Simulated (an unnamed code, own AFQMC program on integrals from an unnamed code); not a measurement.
# AlN (singlet): quantum Monte Carlo beside coupled cluster at distance Al1–N2 = 1.668 Å, 6-31G

Aim: compute AlN (singlet) with auxiliary-field quantum Monte Carlo on the same integrals as coupled cluster, and set the energies side by side.

The runs use the unnamed code, Gaussian basis, and an in-house AFQMC program on its integrals; all values are calculated; 6-31G, frozen cores.

The runs, in order: Full CI; PBE (unrestricted); r2SCAN (unrestricted); PBE0 (unrestricted); B3LYP (unrestricted); wB97M-V (unrestricted); CCSD(T) on RHF; B2PLYP (unrestricted); Full CI; CCSDT(Q) on RHF; CCSDTQ on RHF; Phaseless AFQMC, CISD trial on RHF; Phaseless AFQMC, single-determinant trial on RHF; Free-projection AFQMC, CISD trial on RHF; Phaseless AFQMC, CISD trial on RHF; UHF; Full CI; Full CI (triplet); CCSDT(Q) on UHF; CCSDTQ on UHF; Phaseless AFQMC, CISD trial on UHF; Phaseless AFQMC, single-determinant trial on UHF; Phaseless AFQMC, CISD trial on UHF.

11 further runs of the same task are left out: 1 for a known fault of the program, 10 that didn't finish.

## Step 1: The system

The geometry derives from a PBE0/def2-TZVP stationary point (not a proven minimum). One bond is set to the value named and the two fragments are kept rigid.

2 atoms, charge 0, spin multiplicity 1.

Atoms are counted from 1 here; the program's logs count them from 0.

Bond lengths: Al1–N2 1.668 Å.

As a file:

```csv
atom,x (Å),y (Å),z (Å)
Al1,0.0000,0.0000,0.0000
N2,0.0000,0.0000,1.6681
```

## Step 2: Full CI

The input, in.yaml:

```yaml
crystal:
  periodic: [false, false, false]
  atoms:
    - {symbol: Al, position_ang: [0.000000, 0.000000, 0.000000]}
    - {symbol: N, position_ang: [0.000000, 0.000000, 1.668087]}
basis:
  gaussian: {orbitals: 6-31G}
correlation: {method: fci, electrons: outside_noble_gas}
```

Run with:

```
$ dft run in.yaml --threads 1 --pin off --events-out ev --progress --plain --max-ram 16896MiB --backend cuda --devices 0, --max-vram 18GiB
```

Output (excerpt; [...] marks lines left out):

```text
Functional definition: HF
  name "HF"
  cite "Fock, Z. Phys. 61, 126 (1930) doi:10.1007/BF01340294"
  parent pbe
[...]
455 factors; integrals over basis functions are off by at most 6.1e-8 eV
[...]
mean field -8057.85456589 eV, -296.1206934866 hartree, gradient 3.0e-6 eV, S^2 0.000000; 13 other end points of the search recorded, 0 dependent functions left out; unrestricted orbitals would lower it
[...]
determinant -8057.75836919 eV, -296.1171583228 hartree, with singles and doubles -8061.11288159 eV, -296.2404343798 hartree
determinant -8057.75246974 eV, -296.1169415222 hartree, with singles and doubles -8063.21139719 eV, -296.3175534059 hartree
unrestricted determinant -8059.61456540 eV, -296.1853722756 hartree, S^2 1.2096
6 core orbitals not correlated: weight in the atoms' cores, before any rotation towards them, 1.000 or more for the frozen orbitals, at most 0.000 for the correlated occupied ones
reference -8057.75836919 eV, -296.1171583228 hartree; 4, 4 occupied and 12, 12 virtual orbitals, 455 factors
state -8063.63156632 eV, -296.3329943364 hartree
6 core orbitals not correlated: weight in the atoms' cores, before any rotation towards them, 1.000 or more for the frozen orbitals, at most 0.000 for the correlated occupied ones
state -8063.63401201 eV, -296.3330842138 hartree
Total energy: -8063.63401201 eV, -296.3330842138 hartree
```

It took 43 s on 1 × NVIDIA H100 80GB HBM3 with 1 thread of AMD EPYC 7R13 (Zen 3), shared host.

From the report: 828,944 determinants, symmetry A1.

## Step 3: PBE (unrestricted)

in.yaml, as its differences from that of step 2:

```diff
@@ -7,2 +7,4 @@
   gaussian: {orbitals: 6-31G}
-correlation: {method: fci, electrons: outside_noble_gas}
+magnetization: {spin_polarized: true, initial_magnetization: 0}
+hamiltonian: {xc: {name: PBE}}
+output: {orbitals: {seedname: orbitals}}
```

Run with:

```
$ dft run in.yaml --threads 1 --pin off --events-out ev --progress --plain --max-ram 5632MiB --backend cpu
```

Output (excerpt; [...] marks lines left out):

```text
Functional definition: PBE
  name "PBE"
  cite "Perdew, Burke & Ernzerhof, Phys. Rev. Lett. 77, 3865 (1996) doi:10.1103/PhysRevLett.77.3865"
  parent pbe
[...]
271 factors; integrals over basis functions are off by at most 1.1e-4 eV
[...]
mean field -8075.89467901 eV, -296.7836554156 hartree, gradient 1.1e-6 eV, S^2 0.810928; 21 other end points of the search recorded, 0 dependent functions left out
reference -8075.89470964 eV, -296.7836565413 hartree; 10, 10 occupied and 12, 12 virtual orbitals, 271 factors
Total energy: -8075.89470964 eV, -296.7836565413 hartree
```

Wall time 2.6 s (1 thread of AMD EPYC 7R13 (Zen 3), shared host).

From the report: ⟨S²⟩ of the determinant 0.811 (pure singlet: 0.00). The determinant is far from a pure spin state, so its energy mixes those of several spin states (harmless only where they are near-degenerate, as at dissociation).

## Step 4: r2SCAN (unrestricted)

in.yaml, as its differences from that of step 3:

```diff
@@ -8,3 +8,2 @@
 magnetization: {spin_polarized: true, initial_magnetization: 0}
-hamiltonian: {xc: {name: PBE}}
-output: {orbitals: {seedname: orbitals}}
+hamiltonian: {xc: {name: r2SCAN}}
```

Same command.

Output (excerpt; [...] marks lines left out):

```text
Functional definition: r2SCAN
  name "r2SCAN"
  cite "Furness, Kaplan, Ning, Perdew & Sun, J. Phys. Chem. Lett. 11, 8208 (2020) doi:10.1021/acs.jpclett.0c02405"
  cite "Furness, Kaplan, Ning, Perdew & Sun, J. Phys. Chem. Lett. 11, 9248 (2020) doi:10.1021/acs.jpclett.0c03077"
  parent r2scan
[...]
271 factors; integrals over basis functions are off by at most 1.1e-4 eV
[...]
mean field -8079.59323892 eV, -296.9195749852 hartree, gradient 5.6e-6 eV, S^2 0.938625; 23 other end points of the search recorded, 0 dependent functions left out
reference -8079.59325251 eV, -296.9195754847 hartree; 10, 10 occupied and 12, 12 virtual orbitals, 271 factors
Total energy: -8079.59325251 eV, -296.9195754847 hartree
```

Wall time 7 s (1 thread of AMD EPYC 7R13 (Zen 3), shared host).

From the report: ⟨S²⟩ of the determinant 0.939 (pure singlet: 0.00). The determinant is far from a pure spin state, so its energy mixes those of several spin states (harmless only where they are near-degenerate, as at dissociation).

## Step 5: PBE0 (unrestricted)

in.yaml, as its differences from that of step 4:

```diff
@@ -8,2 +8,3 @@
 magnetization: {spin_polarized: true, initial_magnetization: 0}
-hamiltonian: {xc: {name: r2SCAN}}
+hamiltonian: {xc: {name: PBE0}}
+output: {orbitals: {seedname: orbitals}}
```

Launched as before.

Output (excerpt; [...] marks lines left out):

```text
Functional definition: PBE0
  name "PBE0"
  cite "Adamo & Barone, J. Chem. Phys. 110, 6158 (1999) doi:10.1063/1.478522"
  cite "Perdew, Burke & Ernzerhof, Phys. Rev. Lett. 77, 3865 (1996) doi:10.1103/PhysRevLett.77.3865"
  parent pbe
[...]
271 factors; integrals over basis functions are off by at most 1.1e-4 eV
[...]
mean field -8076.16022004 eV, -296.7934138684 hartree, gradient 3.9e-6 eV, S^2 0.989536; 9 other end points of the search recorded, 0 dependent functions left out
reference -8076.16024322 eV, -296.7934147202 hartree; 10, 10 occupied and 12, 12 virtual orbitals, 271 factors
Total energy: -8076.16024322 eV, -296.7934147202 hartree
```

Run time: 1.5 s. Hardware: 1 thread of AMD EPYC 7R13 (Zen 3), shared host.

From the report: ⟨S²⟩ of the determinant 0.990 (pure singlet: 0.00). The determinant is far from a pure spin state, so its energy mixes those of several spin states (harmless only where they are near-degenerate, as at dissociation).

## Step 6: B3LYP (unrestricted)

in.yaml, as its differences from that of step 5:

```diff
@@ -8,3 +8,2 @@
 magnetization: {spin_polarized: true, initial_magnetization: 0}
-hamiltonian: {xc: {name: PBE0}}
-output: {orbitals: {seedname: orbitals}}
+hamiltonian: {xc: {name: B3LYP}}
```

The command is unchanged.

Output (excerpt; [...] marks lines left out):

```text
Functional definition: B3LYP
  name "B3LYP"
  cite "Stephens, Devlin, Chabalowski & Frisch, J. Phys. Chem. 98, 11623 (1994) doi:10.1021/j100096a001"
  cite "Becke, Phys. Rev. A 38, 3098 (1988) doi:10.1103/PhysRevA.38.3098"
  cite "Lee, Yang & Parr, Phys. Rev. B 37, 785 (1988) doi:10.1103/PhysRevB.37.785"
  cite "Vosko, Wilk & Nusair, Can. J. Phys. 58, 1200 (1980) doi:10.1139/p80-159"
[...]
271 factors; integrals over basis functions are off by at most 1.1e-4 eV
[...]
mean field -8081.69005316 eV, -296.9966314873 hartree, gradient 6.4e-6 eV, S^2 0.934184; 14 other end points of the search recorded, 0 dependent functions left out
reference -8081.69022748 eV, -296.9966378933 hartree; 10, 10 occupied and 12, 12 virtual orbitals, 271 factors
Total energy: -8081.69022748 eV, -296.9966378933 hartree
```

Run time: 2.6 s. Hardware: 1 thread of AMD EPYC 7R13 (Zen 3), shared host.

From the report: ⟨S²⟩ of the determinant 0.934 (pure singlet: 0.00). The determinant is far from a pure spin state, so its energy mixes those of several spin states (harmless only where they are near-degenerate, as at dissociation).

## Step 7: wB97M-V (unrestricted)

in.yaml, as its differences from that of step 6:

```diff
@@ -8,2 +8,3 @@
 magnetization: {spin_polarized: true, initial_magnetization: 0}
-hamiltonian: {xc: {name: B3LYP}}
+hamiltonian: {xc: {name: wB97M-V}}
+output: {orbitals: {seedname: orbitals}}
```

The command is unchanged.

Output (excerpt; [...] marks lines left out):

```text
Functional definition: wB97M-V
  name "wB97M-V"
  cite "Mardirossian & Head-Gordon, J. Chem. Phys. 144, 214110 (2016) doi:10.1063/1.4952647"
  cite "Becke, J. Chem. Phys. 107, 8554 (1997) doi:10.1063/1.475007"
  cite "Vydrov & Van Voorhis, J. Chem. Phys. 133, 244103 (2010) doi:10.1063/1.3521275"
  # Of w^i u^j: cxij and so on, Table III.
[...]
  gx(w, u) = 1 - cx + cx01*u + cx10*w
[...]
271 factors; integrals over basis functions are off by at most 1.1e-4 eV
108 factors; integrals over basis functions are off by at most 1.8e-6 eV
[...]
mean field -8080.09555828 eV, -296.9380348814 hartree, gradient 1.8e-6 eV, S^2 1.009601; 9 other end points of the search recorded, 0 dependent functions left out
reference -8080.09559308 eV, -296.9380361601 hartree; 10, 10 occupied and 12, 12 virtual orbitals, 271 factors
Total energy: -8080.09559308 eV, -296.9380361601 hartree
```

Run time: 9.5 s. Hardware: 1 thread of AMD EPYC 7R13 (Zen 3), shared host.

From the report: ⟨S²⟩ of the determinant 1.010 (pure singlet: 0.00). The determinant is far from a pure spin state, so its energy mixes those of several spin states (harmless only where they are near-degenerate, as at dissociation).

## Step 8: CCSD(T) on RHF

The input, in.yaml:

```yaml
crystal:
  periodic: [false, false, false]
  atoms:
    - {symbol: Al, position_ang: [0.000000, 0.000000, 0.000000]}
    - {symbol: N, position_ang: [0.000000, 0.000000, 1.668087]}
basis:
  gaussian: {orbitals: 6-31G}
magnetization: {spin_polarized: false}
correlation: {method: ccsd_t, electrons: outside_noble_gas, hamiltonian_folder: ham}
```

Run with:

```
$ dft run in.yaml --threads 1 --pin off --events-out ev --progress --plain --max-ram 16896MiB --backend cuda --devices 0, --max-vram 18GiB
```

Output (excerpt; [...] marks lines left out):

```text
Functional definition: HF
  name "HF"
  cite "Fock, Z. Phys. 61, 126 (1930) doi:10.1007/BF01340294"
  parent pbe
[...]
271 factors; integrals over basis functions are off by at most 1.1e-4 eV
[...]
mean field -8057.85440271 eV, -296.1206874898 hartree, gradient 3.6e-6 eV, S^2 0.000000; 13 other end points of the search recorded, 0 dependent functions left out; unrestricted orbitals would lower it
[...]
second order -4.05295170 eV of doubles, -0.00000000 eV of singles
cycle   1  -5.45889147 eV  change    3.8e-5 eV  update   8.0e-3
[...]
cycle  13  -5.44597621 eV  change   -2.9e-6 eV  update   6.7e-7
perturbative correction -0.51807198 eV, -0.0190387941 hartree
WARN: the results are in doubt because among natural orbitals full CI differs from the method by +0.102 eV
Total energy: -8063.71634405 eV, -296.3361098604 hartree
In doubt: among natural orbitals full CI differs from the method by +0.102 eV
```

Wall time 24 s (1 × NVIDIA H100 80GB HBM3 with 1 thread of AMD EPYC 7R13 (Zen 3), shared host).

From the report: correlation -5.9640 eV; T1 0.146; largest double amplitude 0.25. Mind the lines of doubt at the end of the log.

This run also writes the integrals to the folder ham.

## Step 9: B2PLYP (unrestricted)

The input, in.yaml:

```yaml
crystal:
  periodic: [false, false, false]
  atoms:
    - {symbol: Al, position_ang: [0.000000, 0.000000, 0.000000]}
    - {symbol: N, position_ang: [0.000000, 0.000000, 1.668087]}
basis:
  gaussian: {orbitals: 6-31G}
magnetization: {spin_polarized: true, initial_magnetization: 0}
hamiltonian: {xc: {name: B2PLYP}}
correlation: {electrons: outside_noble_gas}
```

Run with:

```
$ dft run in.yaml --threads 1 --pin off --events-out ev --progress --plain --max-ram 5632MiB --backend cpu
```

Output (excerpt; [...] marks lines left out):

```text
Functional definition: B2PLYP
  name "B2PLYP"
  cite "Grimme, J. Chem. Phys. 124, 034108 (2006) doi:10.1063/1.2148954"
  cite "Becke, Phys. Rev. A 38, 3098 (1988) doi:10.1103/PhysRevA.38.3098"
  cite "Lee, Yang & Parr, Phys. Rev. B 37, 785 (1988) doi:10.1103/PhysRevB.37.785"
[...]
271 factors; integrals over basis functions are off by at most 1.1e-4 eV
[...]
mean field -8074.74847854 eV, -296.7415333253 hartree, gradient 7.6e-9 eV, S^2 1.065273; 12 other end points of the search recorded, 0 dependent functions left out
6 core orbitals not correlated: weight in the atoms' cores, before any rotation towards them, 1.000 or more for the frozen orbitals, at most 0.000 for the correlated occupied ones
reference -8074.74858870 eV, -296.7415373736 hartree; 4, 4 occupied and 12, 12 virtual orbitals, 271 factors
second order -4.09307174 eV of doubles, -0.00000000 eV of singles
Total energy: -8075.85371807 eV, -296.7821501289 hartree
```

Run time: 5.5 s. Hardware: 1 thread of AMD EPYC 7R13 (Zen 3), shared host.

From the report: ⟨S²⟩ of the determinant 1.065 (pure singlet: 0.00). The determinant is far from a pure spin state, so its energy mixes those of several spin states (harmless only where they are near-degenerate, as at dissociation).

## Step 10: Full CI

The input, in.yaml:

```yaml
hamiltonian:
  integrals:
    folder: ../ham
correlation: {method: fci}
```

Run with:

```
$ dft run in.yaml --threads 1 --pin off --events-out ev --progress --plain --max-ram 16896MiB --backend cuda --devices 0, --max-vram 18GiB
```

Output:

```text
Functional definition: HF
  name "HF"
  cite "Fock, Z. Phys. 61, 126 (1930) doi:10.1007/BF01340294"
  parent pbe
  exchange = exact_x
  correlation = 0
reference -8057.75229586 eV, -296.1169351322 hartree; 4, 4 occupied and 12, 12 virtual orbitals, 271 factors
state -8063.63383903 eV, -296.3330778572 hartree
Total energy: -8063.63383903 eV, -296.3330778572 hartree
```

Wall time 19 s (1 × NVIDIA H100 80GB HBM3 with 1 thread of AMD EPYC 7R13 (Zen 3), shared host).

From the report: 828,944 determinants.

## Step 11: CCSDT(Q) on RHF

The input, in.yaml:

```yaml
crystal:
  periodic: [false, false, false]
  atoms:
    - {symbol: Al, position_ang: [0.000000, 0.000000, 0.000000]}
    - {symbol: N, position_ang: [0.000000, 0.000000, 1.668087]}
basis:
  gaussian: {orbitals: 6-31G}
magnetization: {spin_polarized: false}
correlation: {method: ccsdt_q, electrons: outside_noble_gas}
```

Launched as before.

Output (excerpt; [...] marks lines left out):

```text
Functional definition: HF
  name "HF"
  cite "Fock, Z. Phys. 61, 126 (1930) doi:10.1007/BF01340294"
  parent pbe
[...]
455 factors; integrals over basis functions are off by at most 6.1e-8 eV
[...]
mean field -8057.85456589 eV, -296.1206934866 hartree, gradient 3.0e-6 eV, S^2 0.000000; 13 other end points of the search recorded, 0 dependent functions left out; unrestricted orbitals would lower it
[...]
reference -8057.75246974 eV, -296.1169415222 hartree; 4, 4 occupied and 12, 12 virtual orbitals, 455 factors
second order -4.05295404 eV of doubles, -0.00000000 eV of singles
cycle   1  -4.04890287 eV  change    4.1e-3 eV  update   2.2e-1
[...]
cycle  22  -5.84722435 eV  change    3.5e-7 eV  update   5.6e-7
perturbative correction -0.12535974 eV, -0.0046068855 hartree
Total energy: -8063.72505383 eV, -296.3364299391 hartree
```

It took 26 s on 1 × NVIDIA H100 80GB HBM3 with 1 thread of AMD EPYC 7R13 (Zen 3), shared host.

From the report: correlation -5.9726 eV; T1 0.145; largest double amplitude 0.35.

(Part 1 of 3 ends here.)
